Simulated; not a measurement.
# The aluminium atom (doublet): density functionals in STO-3G

Aim: run the aluminium atom (doublet) with a set of functionals in one basis and compare levels, spin and time.

Method: STO-3G, all electrons in the functionals, frozen cores in the correlation of double hybrids and RPA; program: unnamed code, Gaussian basis.

To be run: SPW92, PBE, BLYP, revPBE, r2SCAN, B97M-V, PBE0, B3LYP, r2SCANh, r2SCAN0, BHLYP, CAM-B3LYP, wB97X-V, wB97M-V, HSE06, B2PLYP, PBE-QIDH, RPA-PBE.

### 1 The atom

A free atom, in its lowest state of this spin that the program finds.

1 atom, charge 0, spin multiplicity 2.

No dispersion term is added; B97M-V, wB97X-V, wB97M-V hold VV10 nonlocal correlation. B3LYP takes the VWN-RPA correlation. HSE06 is the plane-wave form.

### 2 SPW92 (unrestricted)

File in.yaml:

```yaml
crystal:
  periodic: [false, false, false]
  atoms:
    - {symbol: Al, position_ang: [0.000000, 0.000000, 0.000000]}
basis:
  gaussian: {orbitals: STO-3G}
magnetization: {spin_polarized: true, initial_magnetization: 1}
hamiltonian: {xc: {name: SPW92}}
```

Run with:

```
$ dft run in.yaml --threads 1 --pin off --events-out ev --progress --plain --max-ram 2393MiB
```

The log of the run:

```text
Functional definition: SPW92
  name "SPW92"
  cite "Dirac, Proc. Camb. Phil. Soc. 26, 376 (1930) doi:10.1017/S0305004100016108"
  cite "Slater, Phys. Rev. 81, 385 (1951) doi:10.1103/PhysRev.81.385"
  cite "Perdew & Wang, Phys. Rev. B 45, 13244 (1992) doi:10.1103/PhysRevB.45.13244"
  exchange = slater_x
  correlation = pw_c
42 factors; integrals over basis functions are off by at most 1.5e-6 eV
mean field evaluation 1: about -6482.6346 eV, gradient 1.8e0 eV
mean field evaluation 2: about -6482.6444 eV, gradient 5.5e-1 eV
mean field evaluation 4: about -6482.6451 eV, gradient 2.3e-1 eV
mean field evaluation 8: about -6482.6316 eV, gradient 1.8e0 eV
mean field evaluation 16: about -6482.6453 eV, gradient 2.5e-4 eV
mean field -6482.64527570 eV, -238.2328197872 hartree, gradient 1.1e-5 eV, S^2 0.750003; 1 other end points of the search recorded, 0 dependent functions left out
reference -6482.64528843 eV, -238.2328202551 hartree; 7, 6 occupied and 2, 3 virtual orbitals, 42 factors
Total energy: -6482.64528843 eV, -238.2328202551 hartree
```

It took 0.09 s on 1 thread of Intel Xeon 6975P-C, shared host.

From the report: ⟨S²⟩ of the determinant 0.750 (pure doublet: 0.75).

### 3 PBE (unrestricted)

Changes to in.yaml since step 2:

```diff
@@ -7,2 +7,3 @@
 magnetization: {spin_polarized: true, initial_magnetization: 1}
-hamiltonian: {xc: {name: SPW92}}
+hamiltonian: {xc: {name: PBE}}
+output: {orbitals: {seedname: orbitals}}
```

The command is unchanged.

The log of the run:

```text
Functional definition: PBE
  name "PBE"
  cite "Perdew, Burke & Ernzerhof, Phys. Rev. Lett. 77, 3865 (1996) doi:10.1103/PhysRevLett.77.3865"
  parent pbe
  parameter kappa = 0.804
  parameter beta = 0.06672455060314922
  exchange = pbe_x(kappa = kappa, mu = beta*pi^2/3)
  correlation = pbe_c(beta = beta)
42 factors; integrals over basis functions are off by at most 1.5e-6 eV
mean field evaluation 1: about -6508.0315 eV, gradient 1.6e0 eV
mean field evaluation 2: about -6508.0390 eV, gradient 4.0e-1 eV
mean field evaluation 4: about -6508.0393 eV, gradient 2.0e-3 eV
mean field evaluation 8: about -6508.0389 eV, gradient 3.4e-1 eV
mean field -6508.03934467 eV, -239.1660346090 hartree, gradient 1.4e-5 eV, S^2 0.750001; 1 other end points of the search recorded, 0 dependent functions left out
reference -6508.03935888 eV, -239.1660351314 hartree; 7, 6 occupied and 2, 3 virtual orbitals, 42 factors
Total energy: -6508.03935888 eV, -239.1660351314 hartree
```

Run time: 0.12 s. Hardware: 1 thread of Intel Xeon 6975P-C, shared host.

From the report: ⟨S²⟩ of the determinant 0.750 (pure doublet: 0.75).

### 4 BLYP (unrestricted)

Changes to in.yaml since step 3:

```diff
@@ -7,3 +7,2 @@
 magnetization: {spin_polarized: true, initial_magnetization: 1}
-hamiltonian: {xc: {name: PBE}}
-output: {orbitals: {seedname: orbitals}}
+hamiltonian: {xc: {name: BLYP}}
```

The command is unchanged.

The log of the run:

```text
Functional definition: BLYP
  name "BLYP"
  cite "Becke, Phys. Rev. A 38, 3098 (1988) doi:10.1103/PhysRevA.38.3098"
  cite "Lee, Yang & Parr, Phys. Rev. B 37, 785 (1988) doi:10.1103/PhysRevB.37.785"
  parameter beta = 0.0042
  parameter a = 0.04918
  parameter b = 0.132
  parameter c = 0.2533
  parameter d = 0.349
  exchange = b88_x(beta = beta)
  correlation = lyp_c(a = a, b = b, c = c, d = d)
42 factors; integrals over basis functions are off by at most 1.5e-6 eV
mean field evaluation 1: about -6511.5274 eV, gradient 1.6e0 eV
mean field evaluation 2: about -6511.5354 eV, gradient 4.2e-1 eV
mean field evaluation 4: about -6511.5359 eV, gradient 1.7e-3 eV
mean field evaluation 8: about -6511.5354 eV, gradient 3.1e-1 eV
mean field -6511.53586266 eV, -239.2945292754 hartree, gradient 1.3e-5 eV, S^2 0.750000; 1 other end points of the search recorded, 0 dependent functions left out
reference -6511.53602005 eV, -239.2945350593 hartree; 7, 6 occupied and 2, 3 virtual orbitals, 42 factors
Total energy: -6511.53602005 eV, -239.2945350593 hartree
```

It took 0.12 s on 1 thread of Intel Xeon 6975P-C, shared host.

From the report: ⟨S²⟩ of the determinant 0.750 (pure doublet: 0.75).

### 5 revPBE (unrestricted)

Changes to in.yaml since step 4:

```diff
@@ -7,2 +7,2 @@
 magnetization: {spin_polarized: true, initial_magnetization: 1}
-hamiltonian: {xc: {name: BLYP}}
+hamiltonian: {xc: {name: revPBE}}
```

Launched as before.

The log of the run:

```text
Functional definition: revPBE
  name "revPBE"
  cite "Zhang & Yang, Phys. Rev. Lett. 80, 890 (1998) doi:10.1103/PhysRevLett.80.890"
  cite "Perdew, Burke & Ernzerhof, Phys. Rev. Lett. 77, 3865 (1996) doi:10.1103/PhysRevLett.77.3865"
  parameter kappa = 1.245
  parameter beta = 0.06672455060314922
  exchange = pbe_x(kappa = kappa, mu = beta*pi^2/3)
  correlation = pbe_c(beta = beta)
42 factors; integrals over basis functions are off by at most 1.5e-6 eV
mean field evaluation 1: about -6510.5572 eV, gradient 1.5e0 eV
mean field evaluation 2: about -6510.5641 eV, gradient 3.8e-1 eV
mean field evaluation 4: about -6510.5644 eV, gradient 2.4e-3 eV
mean field evaluation 8: about -6510.5640 eV, gradient 3.5e-1 eV
mean field -6510.56443287 eV, -239.2588298888 hartree, gradient 1.5e-5 eV, S^2 0.750001; 1 other end points of the search recorded, 0 dependent functions left out
reference -6510.56445055 eV, -239.2588305386 hartree; 7, 6 occupied and 2, 3 virtual orbitals, 42 factors
Total energy: -6510.56445055 eV, -239.2588305386 hartree
```

It took 0.12 s on 1 thread of Intel Xeon 6975P-C, shared host.

From the report: ⟨S²⟩ of the determinant 0.750 (pure doublet: 0.75).

### 6 r2SCAN (unrestricted)

Changes to in.yaml since step 5:

```diff
@@ -7,2 +7,2 @@
 magnetization: {spin_polarized: true, initial_magnetization: 1}
-hamiltonian: {xc: {name: revPBE}}
+hamiltonian: {xc: {name: r2SCAN}}
```

Same command.

The log of the run:

```text
Functional definition: r2SCAN
  name "r2SCAN"
  cite "Furness, Kaplan, Ning, Perdew & Sun, J. Phys. Chem. Lett. 11, 8208 (2020) doi:10.1021/acs.jpclett.0c02405"
  cite "Furness, Kaplan, Ning, Perdew & Sun, J. Phys. Chem. Lett. 11, 9248 (2020) doi:10.1021/acs.jpclett.0c03077"
  parent r2scan
  parameter k0 = 0.174
  parameter k1 = 0.065
  parameter a1 = 4.9479
  exchange = r2scan_x(k0 = k0, k1 = k1, a1 = a1)
  correlation = r2scan_c
42 factors; integrals over basis functions are off by at most 1.5e-6 eV
mean field evaluation 1: about -6511.1925 eV, gradient 1.3e0 eV
mean field evaluation 2: about -6511.1974 eV, gradient 2.6e-1 eV
mean field evaluation 4: about -6511.1992 eV, gradient 1.5e-2 eV
mean field evaluation 8: about -6511.1992 eV, gradient 6.8e-8 eV
mean field evaluation 16: about -6511.1992 eV, gradient 2.0e-3 eV
mean field -6511.19917006 eV, -239.2821560504 hartree, gradient 7.0e-6 eV, S^2 0.750000; 3 other end points of the search recorded, 0 dependent functions left out
reference -6511.19917402 eV, -239.2821561958 hartree; 7, 6 occupied and 2, 3 virtual orbitals, 42 factors
Total energy: -6511.19917402 eV, -239.2821561958 hartree
```

Wall time 0.42 s (1 thread of Intel Xeon 6975P-C, shared host).

From the report: ⟨S²⟩ of the determinant 0.750 (pure doublet: 0.75).

### 7 B97M-V (unrestricted)

Changes to in.yaml since step 6:

```diff
@@ -7,2 +7,2 @@
 magnetization: {spin_polarized: true, initial_magnetization: 1}
-hamiltonian: {xc: {name: r2SCAN}}
+hamiltonian: {xc: {name: B97M-V}}
```

Launched as before.

The log of the run:

```text
Functional definition: B97M-V
  name "B97M-V"
  cite "Mardirossian & Head-Gordon, J. Chem. Phys. 142, 074111 (2015) doi:10.1063/1.4907719"
  cite "Becke, J. Chem. Phys. 107, 8554 (1997) doi:10.1063/1.475007"
  cite "Vydrov & Van Voorhis, J. Chem. Phys. 133, 244103 (2010) doi:10.1063/1.3521275"
  # Of w^i u^j: cxij and so on, Table III.
  parameter cx00 = 1.000
  parameter cx01 = 1.308
  parameter cx02 = 1.901
  parameter cx10 = 0.416
  parameter cx11 = 3.070
  parameter css00 = 1.000
  parameter css02 = -1.855
  parameter css10 = -5.668
  parameter css32 = -20.497
  parameter css42 = -20.364
  parameter cos00 = 1.000
  parameter cos01 = 1.573
  parameter cos03 = -6.298
  parameter cos10 = 2.535
  parameter cos32 = -6.427
  parameter b = 6.0
  parameter c = 0.01
  gx(w, u) = cx00 + cx01*u + cx02*u^2 + (cx10 + cx11*u)*w
  gss(w, u) = css00 + css02*u^2 + css10*w + (css32*w^3 + css42*w^4)*u^2
  gos(w, u) = cos00 + cos01*u + cos03*u^3 + cos10*w + cos32*w^3*u^2
  exchange = spin_sum(e_x_unif_s*gx(b97_w, b97_u_x))
  correlation = spin_sum(e_c_pw_mod_same_spin*gss(b97_w, b97_u_same))
      + integral(e_c_pw_mod_opposite_spin*gos(b97_w_opposite, b97_u_opposite)) + vv10(b, c)
42 factors; integrals over basis functions are off by at most 1.5e-6 eV
mean field evaluation 1: about -6511.3358 eV, gradient 8.3e-1 eV
mean field evaluation 2: about -6511.3378 eV, gradient 1.8e-1 eV
mean field evaluation 4: about -6511.3379 eV, gradient 1.0e-3 eV
mean field evaluation 8: about -6511.3375 eV, gradient 2.1e-1 eV
mean field evaluation 16: about -6511.3379 eV, gradient 2.1e-6 eV
mean field -6511.33788470 eV, -239.2872537195 hartree, gradient 1.0e-5 eV, S^2 0.750002; 2 other end points of the search recorded, 0 dependent functions left out
reference -6511.33790493 eV, -239.2872544628 hartree; 7, 6 occupied and 2, 3 virtual orbitals, 42 factors
Total energy: -6511.33790493 eV, -239.2872544628 hartree
```

Wall time 0.51 s (1 thread of Intel Xeon 6975P-C, shared host).

From the report: ⟨S²⟩ of the determinant 0.750 (pure doublet: 0.75).

### 8 PBE0 (unrestricted)

Changes to in.yaml since step 7:

```diff
@@ -7,2 +7,3 @@
 magnetization: {spin_polarized: true, initial_magnetization: 1}
-hamiltonian: {xc: {name: B97M-V}}
+hamiltonian: {xc: {name: PBE0}}
+output: {orbitals: {seedname: orbitals}}
```

The command is unchanged.

The log of the run:

```text
Functional definition: PBE0
  name "PBE0"
  cite "Adamo & Barone, J. Chem. Phys. 110, 6158 (1999) doi:10.1063/1.478522"
  cite "Perdew, Burke & Ernzerhof, Phys. Rev. Lett. 77, 3865 (1996) doi:10.1103/PhysRevLett.77.3865"
  parent pbe
  parameter a = 0.25
  parameter kappa = 0.804
  parameter beta = 0.06672455060314922
  exchange = (1 - a)*pbe_x(kappa = kappa, mu = beta*pi^2/3) + a*exact_x
  correlation = pbe_c(beta = beta)
42 factors; integrals over basis functions are off by at most 1.5e-6 eV
mean field evaluation 1: about -6509.1578 eV, gradient 6.0e-1 eV
mean field evaluation 2: about -6509.1590 eV, gradient 9.3e-2 eV
mean field evaluation 4: about -6509.1590 eV, gradient 4.2e-3 eV
mean field -6509.15897851 eV, -239.2071803939 hartree, gradient 5.3e-5 eV, S^2 0.750001; 0 other end points of the search recorded, 0 dependent functions left out
reference -6509.15898917 eV, -239.2071807855 hartree; 7, 6 occupied and 2, 3 virtual orbitals, 42 factors
Total energy: -6509.15898917 eV, -239.2071807855 hartree
```

It took 0.09 s on 1 thread of Intel Xeon 6975P-C, shared host.

From the report: ⟨S²⟩ of the determinant 0.750 (pure doublet: 0.75).

### 9 B3LYP (unrestricted)

Changes to in.yaml since step 8:

```diff
@@ -7,3 +7,2 @@
 magnetization: {spin_polarized: true, initial_magnetization: 1}
-hamiltonian: {xc: {name: PBE0}}
-output: {orbitals: {seedname: orbitals}}
+hamiltonian: {xc: {name: B3LYP}}
```

The command is unchanged.

The log of the run:

```text
Functional definition: B3LYP
  name "B3LYP"
  cite "Stephens, Devlin, Chabalowski & Frisch, J. Phys. Chem. 98, 11623 (1994) doi:10.1021/j100096a001"
  cite "Becke, Phys. Rev. A 38, 3098 (1988) doi:10.1103/PhysRevA.38.3098"
  cite "Lee, Yang & Parr, Phys. Rev. B 37, 785 (1988) doi:10.1103/PhysRevB.37.785"
  cite "Vosko, Wilk & Nusair, Can. J. Phys. 58, 1200 (1980) doi:10.1139/p80-159"
  parameter a0 = 0.2
  parameter ax = 0.72
  parameter ac = 0.81
  exchange = (1 - a0 - ax)*slater_x + ax*b88_x + a0*exact_x
  correlation = (1 - ac)*vwn_rpa_c + ac*lyp_c
42 factors; integrals over basis functions are off by at most 1.5e-6 eV
mean field evaluation 1: about -6512.3965 eV, gradient 8.1e-1 eV
mean field evaluation 2: about -6512.3985 eV, gradient 1.4e-1 eV
mean field evaluation 4: about -6512.3986 eV, gradient 3.4e-3 eV
mean field -6512.39855369 eV, -239.3262325858 hartree, gradient 4.0e-5 eV, S^2 0.750001; 0 other end points of the search recorded, 0 dependent functions left out
reference -6512.39866996 eV, -239.3262368587 hartree; 7, 6 occupied and 2, 3 virtual orbitals, 42 factors
Total energy: -6512.39866996 eV, -239.3262368587 hartree
```

Wall time 0.09 s (1 thread of Intel Xeon 6975P-C, shared host).

From the report: ⟨S²⟩ of the determinant 0.750 (pure doublet: 0.75).

### 10 r2SCANh (unrestricted)

Changes to in.yaml since step 9:

```diff
@@ -7,2 +7,2 @@
 magnetization: {spin_polarized: true, initial_magnetization: 1}
-hamiltonian: {xc: {name: B3LYP}}
+hamiltonian: {xc: {name: r2SCANh}}
```

Same command.

The log of the run:

```text
Functional definition: r2SCANh
  name "r2SCANh"
  cite "Bursch, Neugebauer, Ehlert & Grimme, J. Chem. Phys. 156, 134105 (2022) doi:10.1063/5.0086040"
  cite "Furness, Kaplan, Ning, Perdew & Sun, J. Phys. Chem. Lett. 11, 8208 (2020) doi:10.1021/acs.jpclett.0c02405"
  cite "Furness, Kaplan, Ning, Perdew & Sun, J. Phys. Chem. Lett. 11, 9248 (2020) doi:10.1021/acs.jpclett.0c03077"
  parent r2scan
  parameter a = 0.1
  parameter k0 = 0.174
  parameter k1 = 0.065
  parameter a1 = 4.9479
  exchange = (1 - a)*r2scan_x(k0 = k0, k1 = k1, a1 = a1) + a*exact_x
  correlation = r2scan_c
42 factors; integrals over basis functions are off by at most 1.5e-6 eV
mean field evaluation 1: about -6511.3056 eV, gradient 9.4e-1 eV
mean field evaluation 2: about -6511.3084 eV, gradient 1.6e-1 eV
mean field evaluation 4: about -6511.3099 eV, gradient 1.4e-2 eV
mean field evaluation 8: about -6511.3099 eV, gradient 4.3e-1 eV
mean field evaluation 16: about -6511.3099 eV, gradient 7.1e-6 eV
mean field -6511.30986390 eV, -239.2862239740 hartree, gradient 7.0e-6 eV, S^2 0.750000; 3 other end points of the search recorded, 0 dependent functions left out
reference -6511.30986752 eV, -239.2862241070 hartree; 7, 6 occupied and 2, 3 virtual orbitals, 42 factors
Total energy: -6511.30986752 eV, -239.2862241070 hartree
```

Wall time 0.42 s (1 thread of Intel Xeon 6975P-C, shared host).

From the report: ⟨S²⟩ of the determinant 0.750 (pure doublet: 0.75).

### 11 r2SCAN0 (unrestricted)

Changes to in.yaml since step 10:

```diff
@@ -7,2 +7,2 @@
 magnetization: {spin_polarized: true, initial_magnetization: 1}
-hamiltonian: {xc: {name: r2SCANh}}
+hamiltonian: {xc: {name: r2SCAN0}}
```

The command is unchanged.

The log of the run:

```text
Functional definition: r2SCAN0
  name "r2SCAN0"
  cite "Bursch, Neugebauer, Ehlert & Grimme, J. Chem. Phys. 156, 134105 (2022) doi:10.1063/5.0086040"
  cite "Furness, Kaplan, Ning, Perdew & Sun, J. Phys. Chem. Lett. 11, 8208 (2020) doi:10.1021/acs.jpclett.0c02405"
  cite "Furness, Kaplan, Ning, Perdew & Sun, J. Phys. Chem. Lett. 11, 9248 (2020) doi:10.1021/acs.jpclett.0c03077"
  parent r2scan
  parameter a = 0.25
  parameter k0 = 0.174
  parameter k1 = 0.065
  parameter a1 = 4.9479
  exchange = (1 - a)*r2scan_x(k0 = k0, k1 = k1, a1 = a1) + a*exact_x
  correlation = r2scan_c
42 factors; integrals over basis functions are off by at most 1.5e-6 eV
mean field evaluation 1: about -6511.4759 eV, gradient 5.5e-1 eV
mean field evaluation 2: about -6511.4770 eV, gradient 6.9e-2 eV
mean field evaluation 4: about -6511.4782 eV, gradient 6.4e-3 eV
mean field evaluation 8: about -6511.4782 eV, gradient 5.5e-5 eV
mean field -6511.47818178 eV, -239.2924095418 hartree, gradient 5.5e-5 eV, S^2 0.750000; 0 other end points of the search recorded, 0 dependent functions left out
reference -6511.47818489 eV, -239.2924096562 hartree; 7, 6 occupied and 2, 3 virtual orbitals, 42 factors
Total energy: -6511.47818489 eV, -239.2924096562 hartree
```

Run time: 0.27 s. Hardware: 1 thread of Intel Xeon 6975P-C, shared host.

From the report: ⟨S²⟩ of the determinant 0.750 (pure doublet: 0.75).

### 12 BHLYP (unrestricted)

Changes to in.yaml since step 11:

```diff
@@ -7,2 +7,2 @@
 magnetization: {spin_polarized: true, initial_magnetization: 1}
-hamiltonian: {xc: {name: r2SCAN0}}
+hamiltonian: {xc: {name: BHLYP}}
```

The command is unchanged.

The log of the run:

```text
Functional definition: BHLYP
  name "BHLYP"
  cite "Becke, J. Chem. Phys. 98, 1372 (1993) doi:10.1063/1.464304"
  cite "Becke, Phys. Rev. A 38, 3098 (1988) doi:10.1103/PhysRevA.38.3098"
  cite "Lee, Yang & Parr, Phys. Rev. B 37, 785 (1988) doi:10.1103/PhysRevB.37.785"
  parameter a = 0.5
  exchange = (1 - a)*b88_x + a*exact_x
  correlation = lyp_c
42 factors; integrals over basis functions are off by at most 1.5e-6 eV
mean field evaluation 1: about -6512.5073 eV, gradient 2.0e-1 eV
mean field evaluation 2: about -6512.5075 eV, gradient 2.4e-2 eV
mean field evaluation 4: about -6512.5075 eV, gradient 1.5e-3 eV
mean field -6512.50747264 eV, -239.3302352833 hartree, gradient 6.3e-5 eV, S^2 0.750000; 0 other end points of the search recorded, 0 dependent functions left out
reference -6512.50755176 eV, -239.3302381912 hartree; 7, 6 occupied and 2, 3 virtual orbitals, 42 factors
Total energy: -6512.50755176 eV, -239.3302381912 hartree
```

Wall time 0.09 s (1 thread of Intel Xeon 6975P-C, shared host).

From the report: ⟨S²⟩ of the determinant 0.750 (pure doublet: 0.75).

### 13 CAM-B3LYP (unrestricted)

Changes to in.yaml since step 12:

```diff
@@ -7,2 +7,2 @@
 magnetization: {spin_polarized: true, initial_magnetization: 1}
-hamiltonian: {xc: {name: BHLYP}}
+hamiltonian: {xc: {name: CAM-B3LYP}}
```

Launched as before.

The log of the run:

```text
Functional definition: CAM-B3LYP
  name "CAM-B3LYP"
  cite "Yanai, Tew & Handy, Chem. Phys. Lett. 393, 51 (2004) doi:10.1016/j.cplett.2004.06.011"
  cite "Iikura, Tsuneda, Yanai & Hirao, J. Chem. Phys. 115, 3540 (2001) doi:10.1063/1.1383587"
  cite "Becke, Phys. Rev. A 38, 3098 (1988) doi:10.1103/PhysRevA.38.3098"
  cite "Lee, Yang & Parr, Phys. Rev. B 37, 785 (1988) doi:10.1103/PhysRevB.37.785"
  cite "Vosko, Wilk & Nusair, Can. J. Phys. 58, 1200 (1980) doi:10.1139/p80-159"
  parameter alpha = 0.19
  parameter beta = 0.46
  parameter omega = 0.33/bohr
  parameter ac = 0.81
  # Exact exchange under (alpha + beta erf(omega r))/r, Becke's under what is left of 1/r.
  exchange = (1 - alpha - beta)*b88_x + beta*b88_x_sr(omega) + alpha*exact_x + beta*exact_x_lr(omega)
  correlation = (1 - ac)*vwn5_c + ac*lyp_c
42 factors; integrals over basis functions are off by at most 1.5e-6 eV
29 factors; integrals over basis functions are off by at most 3.2e-7 eV
mean field evaluation 1: about -6511.7884 eV, gradient 5.2e-1 eV
mean field evaluation 2: about -6511.7893 eV, gradient 6.4e-2 eV
mean field evaluation 4: about -6511.7893 eV, gradient 5.1e-3 eV
mean field -6511.78929603 eV, -239.3038427797 hartree, gradient 7.1e-5 eV, S^2 0.750001; 0 other end points of the search recorded, 0 dependent functions left out
reference -6511.78935251 eV, -239.3038448553 hartree; 7, 6 occupied and 2, 3 virtual orbitals, 42 factors
Total energy: -6511.78935251 eV, -239.3038448553 hartree
```

It took 0.12 s on 1 thread of Intel Xeon 6975P-C, shared host.

From the report: ⟨S²⟩ of the determinant 0.750 (pure doublet: 0.75).

### 14 wB97X-V (unrestricted)

Changes to in.yaml since step 13:

```diff
@@ -7,2 +7,2 @@
 magnetization: {spin_polarized: true, initial_magnetization: 1}
-hamiltonian: {xc: {name: CAM-B3LYP}}
+hamiltonian: {xc: {name: wB97X-V}}
```

Same command.

The log of the run:

```text
Functional definition: wB97X-V
  name "wB97X-V"
  cite "Mardirossian & Head-Gordon, Phys. Chem. Chem. Phys. 16, 9904 (2014) doi:10.1039/C3CP54374A"
  cite "Becke, J. Chem. Phys. 107, 8554 (1997) doi:10.1063/1.475007"
  cite "Vydrov & Van Voorhis, J. Chem. Phys. 133, 244103 (2010) doi:10.1063/1.3521275"
  parameter omega = 0.3/bohr
  parameter cx = 0.167
  parameter cx1 = 0.603
  parameter cx2 = 1.194
  parameter css0 = 0.556
  parameter css1 = -0.257
  parameter cos0 = 1.219
  parameter cos1 = -1.850
  parameter b = 6.0
  parameter c = 0.01
  exchange = spin_sum(e_x_unif_sr(omega)*poly(b97_u_x, 1 - cx, cx1, cx2)) + cx*exact_x_sr(omega) + exact_x_lr(omega)
  correlation = spin_sum(e_c_pw_same_spin*poly(b97_u_same, css0, css1))
      + integral(e_c_pw_opposite_spin*poly(b97_u_opposite, cos0, cos1)) + vv10(b, c)
42 factors; integrals over basis functions are off by at most 1.5e-6 eV
29 factors; integrals over basis functions are off by at most 3.0e-7 eV
mean field evaluation 1: about -6511.0575 eV, gradient 3.4e-1 eV
mean field evaluation 2: about -6511.0579 eV, gradient 3.8e-2 eV
mean field evaluation 4: about -6511.0578 eV, gradient 5.0e-3 eV
mean field evaluation 8: about -6511.0578 eV, gradient 7.9e-5 eV
mean field -6511.05784412 eV, -239.2769624180 hartree, gradient 7.9e-5 eV, S^2 0.750001; 0 other end points of the search recorded, 0 dependent functions left out
reference -6511.05784382 eV, -239.2769624068 hartree; 7, 6 occupied and 2, 3 virtual orbitals, 42 factors
Total energy: -6511.05784382 eV, -239.2769624068 hartree
```

Run time: 0.3 s. Hardware: 1 thread of Intel Xeon 6975P-C, shared host.

From the report: ⟨S²⟩ of the determinant 0.750 (pure doublet: 0.75).

(Continued in part 2 of 2.)
